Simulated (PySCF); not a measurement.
**Ethane, 1,1-difluoro- (C2H4F2): NMR shifts at several levels of theory**

Aim: compute the NMR shifts of Ethane, 1,1-difluoro- (C2H4F2) (`CC(F)F`) at several levels, and see how far they spread and what each costs.

Programs: PySCF 2.14.0, with density-fitted response routines of our own. Each step states its level of theory. These are calculated values for one molecule in the gas phase, unless marked as measured. Atoms are numbered from 0 throughout.

**Measured values to compare with.**

M. E. Harding, PhD thesis, Mainz 2008 (Harding, Lenhart, Auer, Gauss, JCP 2008, 128, 244111) reports, for the gas: 19F shielding of F2, F3 306 ppm.

The results are compared with them further down.

## 1. The starting structure

8 atoms, charge 0, multiplicity 1; geometry from: MMFF94s.

Bonds of the start (Å): C0–C1 1.51, C1–F2 1.36, C1–F3 1.36, C0–H4 1.09, C0–H5 1.09, C0–H6 1.09, C1–H7 1.09.

## 2. Optimising the geometry at PBE0-D3(BJ)/def2-SVP

What the job is given:

```
{"job": {"xc": "PBE0", "basis": "def2-SVP", "d3": "d3bj", "grid": 1, "kind": "geom"}, "charge": 0, "multiplicity": 1}
C     -0.761047    -0.153337     0.014305
C      0.717507     0.135230     0.072398
F      1.385454    -0.765023    -0.689600
F      0.962036     1.358035    -0.458825
H     -1.114312    -0.111276    -1.020827
H     -0.976678    -1.153446     0.400829
H     -1.323780     0.586947     0.590002
H      1.110820     0.102871     1.091719
```

Started as:

```console
$ OMP_NUM_THREADS=1 python probes_run.py task.json out
```

This one command runs all jobs of the session in turn.

The log of the run:

```text
step   0  E = -277.81519231  max force = 0.015458
step   1  E = -277.81567206  max force = 0.003947
step   2  E = -277.81569917  max force = 0.000679
step   3  E = -277.81570606  max force = 0.000245
optimisation converged
```

It took 6.3 s on 1 thread of Arm Neoverse V1, shared host; peak memory 0.31 GiB.

Along the way:

```csv
step,energy from step 0 (eV),largest force component (eV/Å)
0,0.0000,0.7949
1,-0.0131,0.2030
2,-0.0138,0.0349
3,-0.0140,0.0126
```

Close pairs (by a distance rule), those that changed most:

```csv
bond,before (Å),after (Å),change (Å)
C1–H7,1.093,1.105,+0.012
C0–C1,1.508,1.500,-0.007
C0–H5,1.094,1.098,+0.005
C0–H4,1.095,1.099,+0.005
C0–H6,1.094,1.098,+0.005
C1–F2,1.355,1.354,-0.002
C1–F3,1.355,1.354,-0.001
```

The next job starts from the end point, and lists it.

```csv
at the end point,value
point group (found at 0.08 Å tolerance),Cs
"rotational constants (GHz, main isotopes)","9.560, 9.046, 5.216"
dipole moment (D),2.07
```

## 3. Shielding tensors: HF/pcSseg-2

What the job is given:

```
{"job": {"kind": "nmr", "xc": "HF", "basis": "pcSseg-2", "pop": false}, "charge": 0, "multiplicity": 1}
C     -0.756853    -0.197984     0.017270
C      0.696945     0.171129     0.054826
F      1.411570    -0.663437    -0.736338
F      0.871518     1.428835    -0.416371
H     -1.114594    -0.152870    -1.021203
H     -0.901098    -1.216507     0.402502
H     -1.340984     0.502458     0.629272
H      1.132874     0.127271     1.069551
```

Method: GIAO HF/pcSseg-2 NMR shielding, non-relativistic, gas phase.

The log of the run:

```text
final grid: 67112 points
cycle   1  E = -276.9487034779  dE =  5.194e-01  |g| = 7.328e-01  |ddm| = 1.689e+00
cycle   2  E = -277.0277512811  dE = -7.905e-02  |g| = 4.450e-01  |ddm| = 5.136e-01
cycle   3  E = -277.0572283060  dE = -2.948e-02  |g| = 5.442e-02  |ddm| = 1.690e-01
cycle   4  E = -277.0581648688  dE = -9.366e-04  |g| = 1.613e-02  |ddm| = 5.264e-02
cycle   5  E = -277.0582443444  dE = -7.948e-05  |g| = 3.487e-03  |ddm| = 1.560e-02
cycle   6  E = -277.0582499812  dE = -5.637e-06  |g| = 9.077e-04  |ddm| = 4.594e-03
cycle   7  E = -277.0582503915  dE = -4.103e-07  |g| = 2.242e-04  |ddm| = 1.287e-03
cycle   8  E = -277.0582504201  dE = -2.853e-08  |g| = 4.445e-05  |ddm| = 3.233e-04
cycle   9  E = -277.0582504210  dE = -9.175e-10  |g| = 1.150e-05  |ddm| = 6.182e-05
converged SCF energy = -277.0582504210

GIAO shielding tensors (ppm)
atom      isotropic    diamagn.    paramagn.     s11        s22        s33       span
  0 C      169.170     240.080     -70.910    154.605    163.233    189.673     35.068
  1 C       84.745     233.768    -149.023     65.449     88.418    100.369     34.920
  2 F      341.181     467.427    -126.246    240.248    372.467    410.829    170.581
  3 F      340.990     467.428    -126.439    238.816    372.460    411.693    172.877
  4 H       30.029      29.254       0.774     26.830     28.280     34.977      8.147
  5 H       30.321      29.430       0.890     26.749     27.962     36.251      9.502
  6 H       30.328      29.430       0.898     26.721     28.016     36.246      9.525
  7 H       26.331      28.548      -2.216     24.036     24.873     30.085      6.050
```

Wall time 5.3 s (1 thread of Arm Neoverse V1, shared host); peak memory 0.73 GiB.

Shifts follow as δ = σ(reference) − σ, with reference shieldings (ppm) from runs at the same level and on the same kind of geometry: 1H TMS 31.68, 13C TMS 191.5, 19F CFCl3 245.3. The references are single molecules in the gas phase, so shifts against H2O, NH3, PH3, H3PO4 or CFCl3 are not on the usual liquid scales and can be off by tens of ppm. Atoms listed in one row are averaged.

```csv
atoms,environment,σ (ppm),δ (ppm),measured
C1,sp3 CH bonded to 2 F,84.7,106.7,–
C0,methyl carbon,169.2,22.3,–
H7,hydrogen on an sp3 CH bonded to 2 F,26.33,5.35,–
"H4, H5, H6",hydrogen on a methyl carbon,30.23,1.46,–
"F2, F3",fluorine of a CF2 group,341.1,-95.8,306.0 (σ)
```

Measured values: gas, 300 K; M. E. Harding, PhD thesis, Mainz 2008 (Harding, Lenhart, Auer, Gauss, JCP 2008, 128, 244111). (σ) marks an absolute shielding.

## 4. Shielding tensors: LDA/pcSseg-2

Same as in step 3 but for these lines:

```diff
@@ -1,2 +1,2 @@
-{"job": {"kind": "nmr", "xc": "HF", "basis": "pcSseg-2", "pop": false}, "charge": 0, "multiplicity": 1}
+{"job": {"kind": "nmr", "xc": "LDA", "basis": "pcSseg-2", "pop": false}, "charge": 0, "multiplicity": 1}
 C     -0.756853    -0.197984     0.017270
```

With the program's defaults for keys left out, this is: GIAO LDA/pcSseg-2 NMR shielding, non-relativistic, gas phase.

The log of the run:

```text
coarse grid: 6824 points
cycle   1  E = -276.3550871068  dE =  3.211e-01  |g| = 6.964e-01  |ddm| = 1.830e+00
cycle   2  E = -276.1850595592  dE =  1.700e-01  |g| = 1.257e+00  |ddm| = 9.962e-01
cycle   3  E = -276.4345022748  dE = -2.494e-01  |g| = 1.274e-01  |ddm| = 6.679e-01
cycle   4  E = -276.4372918338  dE = -2.790e-03  |g| = 4.508e-02  |ddm| = 8.238e-02
cycle   5  E = -276.4377282375  dE = -4.364e-04  |g| = 4.999e-03  |ddm| = 2.632e-02
cycle   6  E = -276.4377323668  dE = -4.129e-06  |g| = 1.879e-03  |ddm| = 4.284e-03
final grid: 67112 points
cycle   7  E = -276.4306650306  dE = -8.125e-05  |g| = 5.317e-03  |ddm| = 3.079e-02
cycle   8  E = -276.4306556375  dE =  9.393e-06  |g| = 9.104e-03  |ddm| = 6.554e-03
cycle   9  E = -276.4306694032  dE = -1.377e-05  |g| = 9.616e-04  |ddm| = 4.392e-03
cycle  10  E = -276.4306695268  dE = -1.235e-07  |g| = 3.370e-04  |ddm| = 5.976e-04
cycle  11  E = -276.4306695507  dE = -2.397e-08  |g| = 4.477e-05  |ddm| = 1.884e-04
cycle  12  E = -276.4306695509  dE = -1.951e-10  |g| = 3.186e-05  |ddm| = 3.952e-05
cycle  13  E = -276.4306695511  dE = -1.497e-10  |g| = 4.186e-06  |ddm| = 1.545e-05
converged SCF energy = -276.4306695511

GIAO shielding tensors (ppm)
atom      isotropic    diamagn.    paramagn.     s11        s22        s33       span
  0 C      157.987     245.852     -87.865    139.681    149.042    185.237     45.556
  1 C       50.192     235.437    -185.245     24.986     53.377     72.213     47.228
  2 F      279.888     467.807    -187.919    175.579    304.346    359.741    184.162
  3 F      279.557     467.804    -188.247    173.735    304.312    360.623    186.887
  4 H       29.351      29.311       0.040     26.780     27.724     33.550      6.769
  5 H       29.496      29.364       0.132     26.162     27.389     34.936      8.774
  6 H       29.503      29.369       0.134     26.134     27.440     34.937      8.803
  7 H       24.454      27.978      -3.524     22.482     23.413     27.468      4.986
```

Run time: 14 s. Hardware: 1 thread of Arm Neoverse V1, shared host; peak memory 0.56 GiB.

This run: δ C1 130.1, C0 22.3, F2 -141.5, H7 6.32, H4 1.32 ppm (means over like atoms).

## 5. NMR shieldings: PBE/pcSseg-2

Same as in step 4 but for these lines:

```diff
@@ -1,2 +1,2 @@
-{"job": {"kind": "nmr", "xc": "LDA", "basis": "pcSseg-2", "pop": false}, "charge": 0, "multiplicity": 1}
+{"job": {"kind": "nmr", "xc": "PBE", "basis": "pcSseg-2", "pop": false}, "charge": 0, "multiplicity": 1}
 C     -0.756853    -0.197984     0.017270
```

Level: GIAO PBE/pcSseg-2 NMR shielding, non-relativistic, gas phase.

The log of the run:

```text
coarse grid: 6824 points
cycle   1  E = -278.0523458434  dE =  3.283e-01  |g| = 7.169e-01  |ddm| = 1.726e+00
cycle   2  E = -277.8737450634  dE =  1.786e-01  |g| = 1.291e+00  |ddm| = 1.055e+00
cycle   3  E = -278.1344540812  dE = -2.607e-01  |g| = 1.234e-01  |ddm| = 7.154e-01
cycle   4  E = -278.1371804488  dE = -2.726e-03  |g| = 4.441e-02  |ddm| = 8.491e-02
cycle   5  E = -278.1376141418  dE = -4.337e-04  |g| = 5.129e-03  |ddm| = 2.681e-02
cycle   6  E = -278.1376186347  dE = -4.493e-06  |g| = 1.645e-03  |ddm| = 4.379e-03
final grid: 67112 points
cycle   7  E = -278.1358166270  dE = -1.110e-04  |g| = 1.071e-02  |ddm| = 3.488e-02
cycle   8  E = -278.1357699866  dE =  4.664e-05  |g| = 1.944e-02  |ddm| = 1.399e-02
cycle   9  E = -278.1358389166  dE = -6.893e-05  |g| = 1.695e-03  |ddm| = 8.786e-03
cycle  10  E = -278.1358393735  dE = -4.569e-07  |g| = 5.247e-04  |ddm| = 1.319e-03
cycle  11  E = -278.1358394249  dE = -5.139e-08  |g| = 5.211e-05  |ddm| = 3.223e-04
cycle  12  E = -278.1358394251  dE = -2.130e-10  |g| = 4.488e-05  |ddm| = 5.995e-05
cycle  13  E = -278.1358394254  dE = -3.289e-10  |g| = 9.489e-06  |ddm| = 2.600e-05
converged SCF energy = -278.1358394254

GIAO shielding tensors (ppm)
atom      isotropic    diamagn.    paramagn.     s11        s22        s33       span
  0 C      156.634     244.963     -88.329    139.799    147.897    182.206     42.406
  1 C       52.956     235.248    -182.291     28.273     56.531     74.065     45.791
  2 F      282.089     468.547    -186.458    178.936    312.923    354.409    175.473
  3 F      281.766     468.546    -186.780    177.155    312.854    355.289    178.134
  4 H       29.767      29.716       0.050     27.287     28.227     33.786      6.499
  5 H       29.889      29.743       0.147     26.671     27.880     35.116      8.444
  6 H       29.896      29.747       0.149     26.643     27.930     35.114      8.471
  7 H       24.968      28.371      -3.403     22.983     23.967     27.954      4.971
```

It took 17 s on 1 thread of Arm Neoverse V1, shared host; peak memory 0.63 GiB.

This run: δ C1 126.4, C0 22.8, F2 -139.0, H7 6.21, H4 1.33 ppm (means over like atoms).

## 6. Shielding tensors: BLYP/pcSseg-2

Same as in step 5 but for these lines:

```diff
@@ -1,2 +1,2 @@
-{"job": {"kind": "nmr", "xc": "PBE", "basis": "pcSseg-2", "pop": false}, "charge": 0, "multiplicity": 1}
+{"job": {"kind": "nmr", "xc": "BLYP", "basis": "pcSseg-2", "pop": false}, "charge": 0, "multiplicity": 1}
 C     -0.756853    -0.197984     0.017270
```

Level: GIAO BLYP/pcSseg-2 NMR shielding, non-relativistic, gas phase.

The log of the run:

```text
coarse grid: 6824 points
cycle   1  E = -278.2829824860  dE =  3.301e-01  |g| = 7.740e-01  |ddm| = 1.714e+00
cycle   2  E = -278.0620995287  dE =  2.209e-01  |g| = 1.426e+00  |ddm| = 1.165e+00
cycle   3  E = -278.3762141178  dE = -3.141e-01  |g| = 1.358e-01  |ddm| = 8.128e-01
cycle   4  E = -278.3794202837  dE = -3.206e-03  |g| = 5.045e-02  |ddm| = 9.464e-02
cycle   5  E = -278.3799928031  dE = -5.725e-04  |g| = 5.790e-03  |ddm| = 3.144e-02
cycle   6  E = -278.3799985731  dE = -5.770e-06  |g| = 1.541e-03  |ddm| = 4.900e-03
final grid: 67112 points
cycle   7  E = -278.3770168452  dE = -9.102e-05  |g| = 9.351e-03  |ddm| = 3.313e-02
cycle   8  E = -278.3769814010  dE =  3.544e-05  |g| = 1.735e-02  |ddm| = 1.153e-02
cycle   9  E = -278.3770316891  dE = -5.029e-05  |g| = 1.230e-03  |ddm| = 7.613e-03
cycle  10  E = -278.3770319148  dE = -2.258e-07  |g| = 4.643e-04  |ddm| = 9.939e-04
cycle  11  E = -278.3770319612  dE = -4.638e-08  |g| = 5.816e-05  |ddm| = 3.055e-04
cycle  12  E = -278.3770319616  dE = -4.203e-10  |g| = 4.140e-05  |ddm| = 6.323e-05
cycle  13  E = -278.3770319619  dE = -2.586e-10  |g| = 8.619e-06  |ddm| = 2.399e-05
converged SCF energy = -278.3770319619

GIAO shielding tensors (ppm)
atom      isotropic    diamagn.    paramagn.     s11        s22        s33       span
  0 C      151.622     242.501     -90.879    134.500    142.542    177.825     43.325
  1 C       47.810     233.259    -185.449     23.436     51.815     68.178     44.742
  2 F      280.664     469.418    -188.754    176.752    314.695    350.545    173.793
  3 F      280.333     469.420    -189.088    174.966    314.608    351.424    176.458
  4 H       29.915      29.761       0.154     27.572     28.472     33.702      6.130
  5 H       30.039      29.841       0.198     26.954     28.141     35.021      8.066
  6 H       30.045      29.843       0.202     26.926     28.190     35.019      8.093
  7 H       25.158      28.443      -3.285     23.195     24.265     28.015      4.820
```

Wall time 17 s (1 thread of Arm Neoverse V1, shared host); peak memory 0.63 GiB.

In short: δ C1 127.2, C0 23.4, F2 -137.4, H7 6.22, H4 1.38 ppm (means over like atoms).

## 7. NMR shieldings: BP86/pcSseg-2

Same as in step 6 but for these lines:

```diff
@@ -1,2 +1,2 @@
-{"job": {"kind": "nmr", "xc": "BLYP", "basis": "pcSseg-2", "pop": false}, "charge": 0, "multiplicity": 1}
+{"job": {"kind": "nmr", "xc": "BP86", "basis": "pcSseg-2", "pop": false}, "charge": 0, "multiplicity": 1}
 C     -0.756853    -0.197984     0.017270
```

Method: GIAO BP86/pcSseg-2 NMR shielding, non-relativistic, gas phase.

The log of the run:

```text
coarse grid: 6824 points
cycle   1  E = -278.3458238514  dE =  3.304e-01  |g| = 7.303e-01  |ddm| = 1.727e+00
cycle   2  E = -278.1635552726  dE =  1.823e-01  |g| = 1.315e+00  |ddm| = 1.002e+00
cycle   3  E = -278.4297008965  dE = -2.661e-01  |g| = 1.240e-01  |ddm| = 6.766e-01
cycle   4  E = -278.4324906963  dE = -2.790e-03  |g| = 4.382e-02  |ddm| = 8.466e-02
cycle   5  E = -278.4329147404  dE = -4.240e-04  |g| = 5.380e-03  |ddm| = 2.635e-02
cycle   6  E = -278.4329198212  dE = -5.081e-06  |g| = 1.713e-03  |ddm| = 4.317e-03
final grid: 67112 points
cycle   7  E = -278.4289160209  dE = -1.032e-04  |g| = 4.537e-03  |ddm| = 3.301e-02
cycle   8  E = -278.4289103720  dE =  5.649e-06  |g| = 6.595e-03  |ddm| = 6.302e-03
cycle   9  E = -278.4289203219  dE = -9.950e-06  |g| = 9.679e-04  |ddm| = 3.822e-03
cycle  10  E = -278.4289204238  dE = -1.019e-07  |g| = 4.564e-04  |ddm| = 6.302e-04
cycle  11  E = -278.4289204560  dE = -3.218e-08  |g| = 4.711e-05  |ddm| = 2.268e-04
cycle  12  E = -278.4289204562  dE = -1.978e-10  |g| = 3.741e-05  |ddm| = 4.670e-05
cycle  13  E = -278.4289204564  dE = -2.129e-10  |g| = 5.850e-06  |ddm| = 1.964e-05
converged SCF energy = -278.4289204564

GIAO shielding tensors (ppm)
atom      isotropic    diamagn.    paramagn.     s11        s22        s33       span
  0 C      156.384     244.866     -88.482    139.773    147.898    181.483     41.710
  1 C       53.120     235.614    -182.494     28.464     56.690     74.206     45.741
  2 F      284.485     468.056    -183.571    181.184    314.693    357.579    176.394
  3 F      284.164     468.056    -183.893    179.414    314.628    358.449    179.035
  4 H       29.809      29.719       0.090     27.326     28.295     33.806      6.481
  5 H       29.944      29.777       0.167     26.739     27.954     35.138      8.399
  6 H       29.950      29.780       0.170     26.711     28.003     35.137      8.426
  7 H       25.035      28.411      -3.377     23.060     24.059     27.986      4.926
```

Wall time 17 s (1 thread of Arm Neoverse V1, shared host); peak memory 0.63 GiB.

In short: δ C1 126.1, C0 22.8, F2 -140.4, H7 6.20, H4 1.33 ppm (means over like atoms).

## 8. Shielding tensors: OPBE/pcSseg-2

Same as in step 7 but for these lines:

```diff
@@ -1,2 +1,2 @@
-{"job": {"kind": "nmr", "xc": "BP86", "basis": "pcSseg-2", "pop": false}, "charge": 0, "multiplicity": 1}
+{"job": {"kind": "nmr", "xc": "OPBE", "basis": "pcSseg-2", "pop": false}, "charge": 0, "multiplicity": 1}
 C     -0.756853    -0.197984     0.017270
```

Level: GIAO OPBE/pcSseg-2 NMR shielding, non-relativistic, gas phase.

The log of the run:

```text
coarse grid: 6824 points
cycle   1  E = -278.2095408321  dE =  3.241e-01  |g| = 7.239e-01  |ddm| = 1.735e+00
cycle   2  E = -278.0418842506  dE =  1.677e-01  |g| = 1.265e+00  |ddm| = 1.110e+00
cycle   3  E = -278.2929448217  dE = -2.511e-01  |g| = 1.098e-01  |ddm| = 7.459e-01
cycle   4  E = -278.2951817569  dE = -2.237e-03  |g| = 4.398e-02  |ddm| = 8.427e-02
cycle   5  E = -278.2956172350  dE = -4.355e-04  |g| = 5.293e-03  |ddm| = 2.718e-02
cycle   6  E = -278.2956221939  dE = -4.959e-06  |g| = 1.652e-03  |ddm| = 4.735e-03
final grid: 67112 points
cycle   7  E = -278.2895829739  dE = -2.210e-04  |g| = 1.581e-02  |ddm| = 5.560e-02
cycle   8  E = -278.2895396461  dE =  4.333e-05  |g| = 2.275e-02  |ddm| = 2.222e-02
cycle   9  E = -278.2896186216  dE = -7.898e-05  |g| = 2.658e-03  |ddm| = 1.392e-02
cycle  10  E = -278.2896198038  dE = -1.182e-06  |g| = 7.073e-04  |ddm| = 1.506e-03
cycle  11  E = -278.2896199194  dE = -1.156e-07  |g| = 8.467e-05  |ddm| = 5.599e-04
cycle  12  E = -278.2896199203  dE = -9.148e-10  |g| = 4.432e-05  |ddm| = 7.471e-05
cycle  13  E = -278.2896199207  dE = -3.756e-10  |g| = 1.298e-05  |ddm| = 3.029e-05
converged SCF energy = -278.2896199207

GIAO shielding tensors (ppm)
atom      isotropic    diamagn.    paramagn.     s11        s22        s33       span
  0 C      162.398     247.668     -85.270    147.218    154.464    185.512     38.295
  1 C       62.262     237.716    -175.454     38.153     65.502     83.132     44.980
  2 F      291.378     469.037    -177.659    191.509    321.272    361.354    169.845
  3 F      291.086     469.035    -177.949    189.850    321.205    362.204    172.353
  4 H       29.810      29.906      -0.096     27.168     28.204     34.059      6.891
  5 H       29.939      29.838       0.101     26.629     27.852     35.335      8.706
  6 H       29.944      29.840       0.104     26.601     27.901     35.331      8.731
  7 H       25.060      28.468      -3.408     23.040     23.929     28.213      5.174
```

It took 17 s on 1 thread of Arm Neoverse V1, shared host; peak memory 0.63 GiB.

In short: δ C1 122.2, C0 22.0, F2 -136.1, H7 6.14, H4 1.30 ppm (means over like atoms).

## 9. Shielding tensors: KT2/pcSseg-2

Same as in step 8 but for these lines:

```diff
@@ -1,2 +1,2 @@
-{"job": {"kind": "nmr", "xc": "OPBE", "basis": "pcSseg-2", "pop": false}, "charge": 0, "multiplicity": 1}
+{"job": {"kind": "nmr", "xc": "KT2", "basis": "pcSseg-2", "pop": false}, "charge": 0, "multiplicity": 1}
 C     -0.756853    -0.197984     0.017270
```

Method: GIAO KT2/pcSseg-2 NMR shielding, non-relativistic, gas phase.

The log of the run:

```text
coarse grid: 6824 points
cycle   1  E = -282.2159179529  dE =  3.702e-01  |g| = 8.788e-01  |ddm| = 1.696e+00
cycle   2  E = -281.9385234948  dE =  2.774e-01  |g| = 1.601e+00  |ddm| = 1.281e+00
cycle   3  E = -282.3320313332  dE = -3.935e-01  |g| = 1.321e-01  |ddm| = 9.233e-01
cycle   4  E = -282.3353274431  dE = -3.296e-03  |g| = 5.281e-02  |ddm| = 1.061e-01
cycle   5  E = -282.3359873691  dE = -6.599e-04  |g| = 6.624e-03  |ddm| = 3.469e-02
cycle   6  E = -282.3359957287  dE = -8.360e-06  |g| = 1.628e-03  |ddm| = 6.124e-03
final grid: 67112 points
cycle   7  E = -282.3351163204  dE = -2.782e-04  |g| = 2.563e-02  |ddm| = 1.056e-01
cycle   8  E = -282.3348778510  dE =  2.385e-04  |g| = 4.689e-02  |ddm| = 2.948e-02
cycle   9  E = -282.3352102031  dE = -3.324e-04  |g| = 9.118e-04  |ddm| = 2.005e-02
cycle  10  E = -282.3352103329  dE = -1.298e-07  |g| = 2.790e-04  |ddm| = 6.621e-04
cycle  11  E = -282.3352103455  dE = -1.261e-08  |g| = 1.209e-04  |ddm| = 2.211e-04
cycle  12  E = -282.3352103477  dE = -2.247e-09  |g| = 3.354e-05  |ddm| = 6.940e-05
cycle  13  E = -282.3352103479  dE = -1.771e-10  |g| = 6.869e-06  |ddm| = 2.014e-05
converged SCF energy = -282.3352103479

GIAO shielding tensors (ppm)
atom      isotropic    diamagn.    paramagn.     s11        s22        s33       span
  0 C      160.186     245.094     -84.908    143.700    151.638    185.220     41.520
  1 C       60.183     236.390    -176.207     36.670     64.005     79.874     43.204
  2 F      281.773     468.382    -186.610    177.066    316.467    351.784    174.718
  3 F      281.460     468.382    -186.922    175.313    316.352    352.714    177.400
  4 H       29.778      29.678       0.100     27.237     28.193     33.903      6.666
  5 H       29.899      29.742       0.157     26.626     27.849     35.222      8.595
  6 H       29.905      29.749       0.157     26.600     27.898     35.218      8.618
  7 H       25.016      28.434      -3.418     23.016     23.927     28.104      5.087
```

Wall time 17 s (1 thread of Arm Neoverse V1, shared host); peak memory 0.63 GiB.

In short: δ C1 122.1, C0 22.1, F2 -145.3, H7 6.16, H4 1.32 ppm (means over like atoms).

(Part 1 of 2 ends here.)
